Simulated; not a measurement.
# SiP+ (quintet): one geometry, many settings

What do other methods and options give for SiP+ (quintet) at this geometry, and how long do they take?

Computed with an electronic-structure code, Gaussian basis. Level: the settings change from run to run.

15 further runs of the same task are left out: 9 that didn't finish, 6 set aside as unsound or not needed.

**1. The geometry**

The geometry is a PBE0/def2-TZVP stationary point (not a proven minimum) of the parent state, kept for this charge and spin.

2 atoms, charge 1, spin multiplicity 5.

Atoms are counted from 1 here; the program's logs count them from 0.

Bond lengths: Si1–P2 2.343 Å.

**2. CASCI(6,8)/cc-pVDZ**

Contents of in.yaml:

```yaml
crystal:
  periodic: [false, false, false]
  atoms:
    - {symbol: Si, position_ang: [0.000000, 0.000000, 0.000000]}
    - {symbol: P, position_ang: [0.000000, 0.000000, 2.343000]}
basis:
  gaussian: {orbitals: cc-pVDZ}
total_charge: 1
magnetization: {spin_polarized: false, initial_magnetization: 4}
correlation: {active_space: {window: {electrons: 6, orbitals: 8}, fixed_orbitals: true, states: [{multiplicity: 5, weights: [0.5, 0.5, 1]}]}}
accuracy: high
scf: {lower_state_search: full}
output: {forces: true}
```

Started as:

```console
$ dft run in.yaml --threads 1 --pin off --events-out ev --progress --plain --max-ram 2393MiB
```

The log of the run:

```text
Functional definition: HF
  name "HF"
  cite "Fock, Z. Phys. 61, 126 (1930) doi:10.1007/BF01340294"
  parent pbe
  exchange = exact_x
  correlation = 0
683 factors; integrals over basis functions are off by at most 3.4e-9 eV
mean field evaluation 1: about -17123.1084 eV, gradient 5.1e0 eV
mean field evaluation 2: about -17123.2685 eV, gradient 5.2e0 eV
mean field evaluation 4: about -17123.6556 eV, gradient 8.6e-1 eV
mean field evaluation 8: about -17123.6646 eV, gradient 2.3e-1 eV
mean field evaluation 16: about -17123.6681 eV, gradient 2.1e-6 eV
mean field evaluation 32: about -17123.6681 eV, gradient 1.2e-6 eV
mean field evaluation 64: about -17095.5831 eV, gradient 3.8e1 eV
mean field evaluation 96: about -17123.4831 eV, gradient 9.1e-1 eV
mean field evaluation 128: about -17123.6681 eV, gradient 1.5e-3 eV
mean field evaluation 160: about -17120.2063 eV, gradient 1.9e1 eV
mean field -17123.66807972 eV, -629.2831950907 hartree, gradient 2.7e-8 eV, S^2 6.000000; 7 other end points of the search recorded, 0 dependent functions left out
reference -17123.66807972 eV, -629.2831950907 hartree; 16, 12 occupied and 20, 24 virtual orbitals, 683 factors
state -17124.26035087 eV, -629.3049606539 hartree
state -17123.99314024 eV, -629.2951408445 hartree
state -17121.02665204 eV, -629.1861244139 hartree
the calculation of the forces begins
Total energy: -17122.57669880 eV, -629.2430875816 hartree
Atom 0 at     0.000000     0.000000     0.000000 Å, force     0.000000     0.000000    -1.443638 eV/Å
Atom 1 at     0.000000     0.000000     2.343000 Å, force    -0.000000    -0.000000     1.443638 eV/Å
Dipole moment:    -0.000000    -0.000000    -0.092452 e Å
```

Wall time 2.7 s (1 thread of Intel Xeon Platinum 8259CL at 2.50GHz, shared host).

From the report: 112 determinants; active occupations (of the averaged states) 1.76, 1.05, 1.04, 0.72, 0.71, 0.71, 0.01, 0.00.

**3. CCSD(T) on ROHF/def2-SVPD**

Contents of in.yaml:

```yaml
crystal:
  periodic: [false, false, false]
  atoms:
    - {symbol: Si, position_ang: [0.000000, 0.000000, 0.000000]}
    - {symbol: P, position_ang: [0.000000, 0.000000, 2.343000]}
basis:
  gaussian: {orbitals: def2-SVPD}
total_charge: 1
magnetization: {spin_polarized: false, initial_magnetization: 4}
hamiltonian: {pseudopotentials: {relativity: scalar}}
correlation: {method: ccsd_t, electrons: outside_noble_gas}
accuracy: high
```

Launched as before.

The log of the run:

```text
Functional definition: HF
  name "HF"
  cite "Fock, Z. Phys. 61, 126 (1930) doi:10.1007/BF01340294"
  parent pbe
  exchange = exact_x
  correlation = 0
753 factors; integrals over basis functions are off by at most 3.6e-9 eV
mean field evaluation 1: about -17152.4397 eV, gradient 5.2e0 eV
mean field evaluation 2: about -17152.4933 eV, gradient 5.3e0 eV
mean field evaluation 4: about -17152.8802 eV, gradient 8.9e-1 eV
mean field evaluation 8: about -17152.8900 eV, gradient 2.2e-1 eV
mean field evaluation 16: about -17152.8928 eV, gradient 7.6e-8 eV
mean field evaluation 32: about -17152.8928 eV, gradient 1.5e-6 eV
mean field evaluation 64: about -17148.4865 eV, gradient 9.4e0 eV
mean field evaluation 96: about -17144.0196 eV, gradient 1.9e-3 eV
mean field evaluation 128: about -17149.1516 eV, gradient 6.3e-4 eV
mean field evaluation 160: about -17149.5995 eV, gradient 7.0e-3 eV
mean field -17152.89278876 eV, -630.3571833388 hartree, gradient 7.6e-8 eV, S^2 6.000000; 3 other end points of the search recorded, 0 dependent functions left out
determinant -17152.89278876 eV, -630.3571833388 hartree, with singles and doubles -17157.17732010 eV, -630.5146369612 hartree
determinant -17149.59945120 eV, -630.2361554155 hartree, with singles and doubles -17154.02549347 eV, -630.3988094688 hartree
10 core orbitals not correlated: weight in the atoms' cores, before any rotation towards them, 1.000 or more for the frozen orbitals, at most 0.000 for the correlated occupied ones
reference -17152.89278876 eV, -630.3571833388 hartree; 6, 2 occupied and 32, 36 virtual orbitals, 753 factors
second order -3.29347981 eV of doubles, -0.09135575 eV of singles
cycle   1  -4.26910143 eV  change   -6.0e-2 eV  update   1.6e-2
cycle   2  -4.27200080 eV  change   -2.9e-3 eV  update   5.2e-3
cycle   3  -4.27359104 eV  change   -1.6e-3 eV  update   2.2e-3
cycle   4  -4.27478821 eV  change   -1.2e-3 eV  update   1.2e-3
cycle   5  -4.27506656 eV  change   -2.8e-4 eV  update   5.4e-4
cycle   6  -4.27514708 eV  change   -8.1e-5 eV  update   1.5e-4
cycle   7  -4.27514349 eV  change    3.6e-6 eV  update   5.8e-5
cycle   8  -4.27513737 eV  change    6.1e-6 eV  update   2.6e-5
cycle   9  -4.27513709 eV  change    2.8e-7 eV  update   1.1e-5
cycle  10  -4.27513808 eV  change   -9.9e-7 eV  update   4.0e-6
cycle  11  -4.27513890 eV  change   -8.2e-7 eV  update   1.2e-6
cycle  12  -4.27513874 eV  change    1.5e-7 eV  update   4.0e-7
cycle  13  -4.27513861 eV  change    1.3e-7 eV  update   1.5e-7
cycle  14  -4.27513862 eV  change   -6.6e-9 eV  update   5.7e-8
cycle  15  -4.27513860 eV  change    2.2e-8 eV  update   3.2e-8
cycle  16  -4.27513863 eV  change   -3.6e-8 eV  update   9.4e-8
cycle  17  -4.27513865 eV  change   -1.6e-8 eV  update   3.9e-8
cycle  18  -4.27513866 eV  change   -6.1e-9 eV  update   1.4e-8
cycle  19  -4.27513866 eV  change   5.3e-10 eV  update   5.4e-9
cycle  20  -4.27513865 eV  change    1.5e-9 eV  update   2.1e-9
cycle  21  -4.27513865 eV  change   7.1e-10 eV  update  8.3e-10
perturbative correction -0.15039281 eV, -0.0055268340 hartree
Total energy: -17157.31832023 eV, -630.5198186205 hartree
Relativity: scalar
```

Run time: 3.6 s. Hardware: 1 thread of Intel Xeon Platinum 8259CL at 2.50GHz, shared host.

From the report: correlation -4.4255 eV; T1 0.026; largest double amplitude 0.08.

**4. CCSD(T) on ROHF/6-31G**

Contents of in.yaml:

```yaml
crystal:
  periodic: [false, false, false]
  atoms:
    - {symbol: Si, position_ang: [0.000000, 0.000000, 0.000000]}
    - {symbol: P, position_ang: [0.000000, 0.000000, 2.343000]}
basis:
  gaussian: {orbitals: 6-31G}
total_charge: 1
magnetization: {spin_polarized: false, initial_magnetization: 4}
correlation: {method: ccsd_t, electrons: valence}
accuracy: high
output: {forces: true}
```

Same command.

The log of the run:

```text
Functional definition: HF
  name "HF"
  cite "Fock, Z. Phys. 61, 126 (1930) doi:10.1007/BF01340294"
  parent pbe
  exchange = exact_x
  correlation = 0
499 factors; integrals over basis functions are off by at most 3.4e-9 eV
mean field evaluation 1: about -17121.6017 eV, gradient 5.0e0 eV
mean field evaluation 2: about -17121.6090 eV, gradient 5.0e0 eV
mean field evaluation 4: about -17122.0207 eV, gradient 7.9e-1 eV
mean field evaluation 8: about -17122.0488 eV, gradient 6.1e-2 eV
mean field evaluation 16: about -17122.0490 eV, gradient 2.7e-8 eV
mean field evaluation 32: about -17122.0490 eV, gradient 1.7e-8 eV
mean field evaluation 64: about -17117.9684 eV, gradient 6.3e-3 eV
mean field evaluation 96: about -17122.0490 eV, gradient 3.7e-4 eV
mean field -17122.04896682 eV, -629.2236937891 hartree, gradient 2.7e-8 eV, S^2 6.000000; 3 other end points of the search recorded, 0 dependent functions left out
mean field evaluation 128: about -17122.1631 eV, gradient 2.6e-4 eV
determinant -17122.04896682 eV, -629.2236937891 hartree, with singles and doubles -17123.72249259 eV, -629.2851947268 hartree
determinant -17118.68214599 eV, -629.0999654055 hartree, with singles and doubles -17120.48968059 eV, -629.1663910770 hartree
10 core orbitals not correlated: weight in the atoms' cores, before any rotation towards them, 1.000 or more for the frozen orbitals, at most 0.000 for the correlated occupied ones
reference -17122.04896682 eV, -629.2236937891 hartree; 6, 2 occupied and 10, 14 virtual orbitals, 499 factors
second order -1.07443888 eV of doubles, -0.04927590 eV of singles
cycle   1  -1.67297330 eV  change    5.5e-4 eV  update   9.1e-4
cycle   2  -1.67246863 eV  change    5.0e-4 eV  update   5.6e-4
cycle   3  -1.67249251 eV  change   -2.4e-5 eV  update   1.7e-4
cycle   4  -1.67258008 eV  change   -8.8e-5 eV  update   8.9e-5
cycle   5  -1.67266751 eV  change   -8.7e-5 eV  update   3.5e-5
cycle   6  -1.67272059 eV  change   -5.3e-5 eV  update   1.8e-5
cycle   7  -1.67271852 eV  change    2.1e-6 eV  update   6.4e-6
cycle   8  -1.67271808 eV  change    4.4e-7 eV  update   1.8e-6
cycle   9  -1.67271925 eV  change   -1.2e-6 eV  update   7.2e-7
cycle  10  -1.67271948 eV  change   -2.3e-7 eV  update   1.9e-7
cycle  11  -1.67271936 eV  change    1.2e-7 eV  update   9.3e-8
cycle  12  -1.67271934 eV  change    2.0e-8 eV  update   4.3e-8
cycle  13  -1.67271935 eV  change   -1.9e-8 eV  update   2.4e-8
cycle  14  -1.67271918 eV  change    1.8e-7 eV  update   1.2e-7
cycle  15  -1.67271897 eV  change    2.0e-7 eV  update   7.2e-8
cycle  16  -1.67271896 eV  change    1.8e-8 eV  update   1.5e-8
cycle  17  -1.67271896 eV  change   -7.1e-9 eV  update   5.6e-9
cycle  18  -1.67271897 eV  change   -5.5e-9 eV  update   2.2e-9
cycle  19  -1.67271897 eV  change   3.7e-10 eV  update  6.6e-10
perturbative correction -0.03121481 eV, -0.0011471232 hartree
the calculation of the forces begins
Total energy: -17123.75290060 eV, -629.2863122006 hartree
Atom 0 at     0.000000     0.000000     0.000000 Å, force     0.000000     0.000000    -2.316997 eV/Å
Atom 1 at     0.000000     0.000000     2.343000 Å, force    -0.000000    -0.000000     2.316997 eV/Å
Dipole moment:    -0.000000    -0.000000    -0.265650 e Å
```

Run time: 2.2 s. Hardware: 1 thread of Intel Xeon Platinum 8259CL at 2.50GHz, shared host.

From the report: correlation -1.7039 eV; T1 0.036; largest double amplitude 0.11.

**5. CCSD(T) on UHF/cc-pVTZ**

Contents of in.yaml:

```yaml
crystal:
  periodic: [false, false, false]
  atoms:
    - {symbol: Si, position_ang: [0.000000, 0.000000, 0.000000]}
    - {symbol: P, position_ang: [0.000000, 0.000000, 2.343000]}
basis:
  gaussian: {orbitals: cc-pVTZ}
total_charge: 1
magnetization: {spin_polarized: true, initial_magnetization: 4}
correlation: {method: ccsd_t, electrons: outside_noble_gas, diis_vectors: 12}
accuracy: high
scf: {lower_state_search: off}
```

The command is unchanged.

The log of the run:

```text
Functional definition: HF
  name "HF"
  cite "Fock, Z. Phys. 61, 126 (1930) doi:10.1007/BF01340294"
  parent pbe
  exchange = exact_x
  correlation = 0
these checks for a lower state are left out or cut short: stability, starts, cluster_reference, orbital_swaps, neighbouring_geometries, increment
922 factors; integrals over basis functions are off by at most 3.8e-9 eV
mean field evaluation 1: about -17123.5680 eV, gradient 7.1e0 eV
mean field evaluation 2: about -17123.7567 eV, gradient 7.0e0 eV
mean field evaluation 4: about -17124.3061 eV, gradient 1.1e0 eV
mean field evaluation 8: about -17124.3394 eV, gradient 8.5e-2 eV
mean field evaluation 16: about -17124.3399 eV, gradient 1.0e-8 eV
mean field -17124.33988982 eV, -629.3078836564 hartree, gradient 4.1e-8 eV, S^2 6.024488; 0 other end points of the search recorded, 0 dependent functions left out
10 core orbitals not correlated: weight in the atoms' cores, before any rotation towards them, 1.000 or more for the frozen orbitals, at most 0.000 for the correlated occupied ones
reference -17124.33988982 eV, -629.3078836564 hartree; 6, 2 occupied and 52, 56 virtual orbitals, 922 factors
second order -3.87547584 eV of doubles, -0.00000000 eV of singles
cycle   1  -4.47724712 eV  change   -6.0e-1 eV  update   7.1e-2
cycle   2  -4.70815863 eV  change   -2.3e-1 eV  update   3.0e-2
cycle   3  -4.73610382 eV  change   -2.8e-2 eV  update   1.3e-2
cycle   4  -4.73910636 eV  change   -3.0e-3 eV  update   5.9e-3
cycle   5  -4.73934489 eV  change   -2.4e-4 eV  update   2.8e-3
cycle   6  -4.73938048 eV  change   -3.6e-5 eV  update   1.1e-3
cycle   7  -4.73959575 eV  change   -2.2e-4 eV  update   4.7e-4
cycle   8  -4.73956576 eV  change    3.0e-5 eV  update   2.1e-4
cycle   9  -4.73951209 eV  change    5.4e-5 eV  update   8.9e-5
cycle  10  -4.73952857 eV  change   -1.6e-5 eV  update   3.7e-5
cycle  11  -4.73953357 eV  change   -5.0e-6 eV  update   1.3e-5
cycle  12  -4.73952823 eV  change    5.3e-6 eV  update   4.1e-6
cycle  13  -4.73952828 eV  change   -5.1e-8 eV  update   1.4e-6
cycle  14  -4.73952862 eV  change   -3.4e-7 eV  update   4.8e-7
cycle  15  -4.73952855 eV  change    6.8e-8 eV  update   1.7e-7
cycle  16  -4.73952860 eV  change   -5.6e-8 eV  update   6.0e-8
cycle  17  -4.73952860 eV  change    7.9e-9 eV  update   3.2e-8
cycle  18  -4.73952859 eV  change    6.9e-9 eV  update   2.0e-8
cycle  19  -4.73952856 eV  change    2.8e-8 eV  update   8.2e-8
cycle  20  -4.73952855 eV  change    1.3e-8 eV  update   2.7e-8
cycle  21  -4.73952855 eV  change   -2.0e-9 eV  update   8.6e-9
cycle  22  -4.73952855 eV  change   -1.2e-9 eV  update   3.2e-9
cycle  23  -4.73952855 eV  change   -1.1e-9 eV  update   1.2e-9
cycle  24  -4.73952855 eV  change  -1.2e-10 eV  update  4.4e-10
perturbative correction -0.23349464 eV, -0.0085807699 hartree
Total energy: -17129.31291302 eV, -629.4906388881 hartree
Checks for a lower state left out: stability, starts, cluster_reference, orbital_swaps, neighbouring_geometries, increment
```

Wall time 4.5 s (1 thread of Intel Xeon Platinum 8259CL at 2.50GHz, shared host); peak memory 0.32 GiB.

From the report: ⟨S²⟩ of the determinant 6.024 (pure quintet: 6.00); correlation -4.9730 eV; T1 0.023; largest double amplitude 0.08.

**6. CASSCF(4,5)/def2-SVPD**

Contents of in.yaml:

```yaml
crystal:
  periodic: [false, false, false]
  atoms:
    - {symbol: Si, position_ang: [0.000000, 0.000000, 0.000000]}
    - {symbol: P, position_ang: [0.000000, 0.000000, 2.343000]}
basis:
  gaussian: {orbitals: def2-SVPD}
total_charge: 1
magnetization: {spin_polarized: false, initial_magnetization: 4}
correlation: {active_space: {window: {electrons: 4, orbitals: 5}}}
output: {forces: true}
```

Same command.

The log of the run:

```text
Functional definition: HF
  name "HF"
  cite "Fock, Z. Phys. 61, 126 (1930) doi:10.1007/BF01340294"
  parent pbe
  exchange = exact_x
  correlation = 0
445 factors; integrals over basis functions are off by at most 9.2e-4 eV
mean field evaluation 1: about -17117.6995 eV, gradient 5.3e0 eV
mean field evaluation 2: about -17117.7111 eV, gradient 5.3e0 eV
mean field evaluation 4: about -17118.0955 eV, gradient 9.0e-1 eV
mean field evaluation 8: about -17118.1042 eV, gradient 2.2e-1 eV
mean field evaluation 16: about -17117.3151 eV, gradient 6.1e0 eV
mean field -17118.10697140 eV, -629.0788281291 hartree, gradient 1.7e-6 eV, S^2 6.000000; 2 other end points of the search recorded, 0 dependent functions left out
reference -17118.10697140 eV, -629.0788281291 hartree; 16, 12 occupied and 32, 36 virtual orbitals, 445 factors
state -17118.10697140 eV, -629.0788281291 hartree
the calculation of the forces begins
Total energy: -17118.10697140 eV, -629.0788281291 hartree
Atom 0 at     0.000000     0.000000     0.000000 Å, force    -0.000000    -0.000000    -1.579172 eV/Å
Atom 1 at     0.000000     0.000000     2.343000 Å, force    -0.000000    -0.000000     1.579172 eV/Å
Dipole moment:    -0.000000    -0.000000    -0.238049 e Å
```

It took 2 s on 1 thread of Intel Xeon Platinum 8259CL at 2.50GHz, shared host.

From the report: 5 determinants; active occupations 1.00, 1.00, 1.00, 1.00, 0.00. With so small a space the active step adds no correlation: the energy is the mean field's.

**7. CCSDT on ROHF/STO-3G**

Contents of in.yaml:

```yaml
crystal:
  periodic: [false, false, false]
  atoms:
    - {symbol: Si, position_ang: [0.000000, 0.000000, 0.000000]}
    - {symbol: P, position_ang: [0.000000, 0.000000, 2.343000]}
basis:
  gaussian: {orbitals: STO-3G}
total_charge: 1
magnetization: {spin_polarized: false, initial_magnetization: 4}
hamiltonian: {pseudopotentials: {relativity: none}}
correlation: {method: ccsdt, electrons: outside_noble_gas}
```

Launched as before.

The log of the run:

```text
Functional definition: HF
  name "HF"
  cite "Fock, Z. Phys. 61, 126 (1930) doi:10.1007/BF01340294"
  parent pbe
  exchange = exact_x
  correlation = 0
286 factors; integrals over basis functions are off by at most 2.3e-8 eV
mean field evaluation 1: about -16931.9377 eV, gradient 3.2e0 eV
mean field evaluation 2: about -16931.9491 eV, gradient 3.2e0 eV
mean field evaluation 4: about -16932.1885 eV, gradient 4.7e-1 eV
mean field evaluation 8: about -16932.2035 eV, gradient 7.3e-3 eV
mean field evaluation 16: about -16932.1841 eV, gradient 3.2e-1 eV
mean field evaluation 32: about -16932.2003 eV, gradient 2.9e-1 eV
mean field -16932.20353187 eV, -622.2470027363 hartree, gradient 3.3e-7 eV, S^2 6.000000; 2 other end points of the search recorded, 0 dependent functions left out
mean field evaluation 64: about -16931.9361 eV, gradient 4.3e0 eV
10 core orbitals not correlated: weight in the atoms' cores, before any rotation towards them, 1.000 or more for the frozen orbitals, at most 0.000 for the correlated occupied ones
reference -16932.20353187 eV, -622.2470027363 hartree; 6, 2 occupied and 2, 6 virtual orbitals, 286 factors
second order -0.58748997 eV of doubles, -0.03740386 eV of singles
cycle   1  -0.84887783 eV  change   -2.2e-1 eV  update   6.0e-2
cycle   2  -1.03115451 eV  change   -1.8e-1 eV  update   3.2e-2
cycle   3  -1.05220582 eV  change   -2.1e-2 eV  update   1.4e-2
cycle   4  -1.06612394 eV  change   -1.4e-2 eV  update   9.5e-3
cycle   5  -1.07546904 eV  change   -9.3e-3 eV  update   4.1e-3
cycle   6  -1.07288609 eV  change    2.6e-3 eV  update   1.3e-3
cycle   7  -1.07476813 eV  change   -1.9e-3 eV  update   4.7e-4
cycle   8  -1.07386833 eV  change    9.0e-4 eV  update   1.8e-4
cycle   9  -1.07422231 eV  change   -3.5e-4 eV  update   6.7e-5
cycle  10  -1.07420106 eV  change    2.1e-5 eV  update   2.2e-5
cycle  11  -1.07420160 eV  change   -5.4e-7 eV  update   7.6e-6
cycle  12  -1.07419946 eV  change    2.1e-6 eV  update   3.3e-6
cycle  13  -1.07420050 eV  change   -1.0e-6 eV  update   9.9e-7
cycle  14  -1.07420010 eV  change    4.0e-7 eV  update   3.7e-7
Total energy: -16933.27773197 eV, -622.2864788619 hartree
```

Wall time 0.9 s (1 thread of Intel Xeon Platinum 8259CL at 2.50GHz, shared host).

From the report: correlation -1.0742 eV; T1 0.030; largest double amplitude 0.13.

(Continued in part 2 of 2.)
